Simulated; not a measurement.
HfSi in space group Pnma (No. 62; Hf on 4c, Si on 4c), the unnamed program at the r²SCAN level (PAW), all energies at zero smearing, with the estimated change up to a 700 eV cutoff added, with one set of potentials and settings (totals compare only within such a set). Cell of 8 atoms (4 Hf, 4 Si): -65495.378 eV.

| element | reference phase | E (eV/atom) |
|---|---|---|
| Hf | P6_3/mmc, 2 atoms in the cell | -15733.0631 |
| Si | Fd-3m, 2 atoms in the cell | -639.0667 |

Formation energy per atom, worked out: (-65495.378 − 4×(-15733.0631) − 4×(-639.0667))/8 = -0.857 eV/atom (-83 kJ per mol of atoms), at 0 K, without zero-point energy or fitted corrections.

Measured, for comparison: ΔH_f (eV/atom) -0.73 [room temperature; 298 K; as given in Amanda Wang, Ryan Kingsbury, Matthew McDermott et al., Scientific Reports (2021), doi:10.1038/s41598-021-94550-5] against -0.86. The calculation is for a static lattice.

The first step of the workflow began from a Materials Project structure, measured or hypothetical; the Crystallography Open Database files this formula in space group No. 62, but the cells were not matched. Its standing as an ambient phase is unchecked. Symmetry was held in the r²SCAN relaxation; its stability against distortions is not shown here. The run is not spin-polarised. The references are the lowest solids computed at this level, not always the standard phases. Scalar-relativistic: spin–orbit coupling is off unless named, which matters more the heavier the elements.

Potentials: the later of the program's two PAW sets.
